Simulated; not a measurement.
Question: BeTe (zinc blende, space group No. 216) is relaxed with plane-wave PAW r²SCAN. What lattice parameters of the conventional cell result?

Answer: a = 5.657 Å.

Question: Is it a metal or does it have a gap at this level?

Answer: A gap of 2.38 eV, indirect.

Measured, for comparison: gap (eV) 2.80 [temperature not stated; as given in arXiv:1807.05623] against 2.38 (no spin–orbit coupling); a (Å) 5.626 [temperature not stated; as given in Fabio Bernardini, Maria Peressi, Vincenzo Fiorentini, Physical review. B, Condensed matter (2000), arXiv:cond-mat/0007180] against 5.657. The calculation is for a static lattice.

Space group F-43m (zinc blende). The cell was relaxed with r²SCAN under the symmetry of its start. The volume moved by 29 % from the start of the relaxation. Spin–orbit coupling is left out wherever it is not named.

Potentials: the later of the program's two PAW sets.
